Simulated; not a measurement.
Lattice thermal conductivity (direction average) of zinc blende AlSb from a three-phonon Boltzmann calculation with natural isotopes, r2SCAN; third-order constants from a 54-atom supercell out to 5.7 Å, harmonic mesh 6×6×6, k mesh 6×6×6, scattering mesh 15×15×15. Dynamical quadrupoles are not included, which affects long acoustic waves in this non-centrosymmetric crystal.

```tsv
T (K)	κ (W/m/K)
200	155
250	132
300	115
400	92.2
500	76.9
600	66.0
800	?
1000	42.2
```

Question: Fit a power law y = A x^b to κ (y) against T (x) over the rows shown, predict the withheld row, and say how far to trust it.

Answer: With u = ln x and v = ln y, the means are 6.005 and 4.496, Σ(u−ū)(v−v̄) = -1.482 and Σ(u−ū)² = 1.837, so the slope is -0.807 and the intercept 9.340. The largest residual of the fit is 3.5. At x = 800 it predicts 51.8; the computed value is 51.5, so the interpolation misses by +0.3 (+0.6 %). The form of the fit is imposed, not derived, and one withheld row is a single test of it.

Computed at 300 K against measurement: lattice thermal conductivity 115 computed, 56 measured W/(m K) (+106 %; Cormac Toher, Corey Oses, Jose J. Plata et al., Physical Review Materials (2017), arXiv:1611.05714).  

The result is for a perfect infinite crystal and omits four-phonon processes.

Whether this phase is the stable one at each condition was not tested.
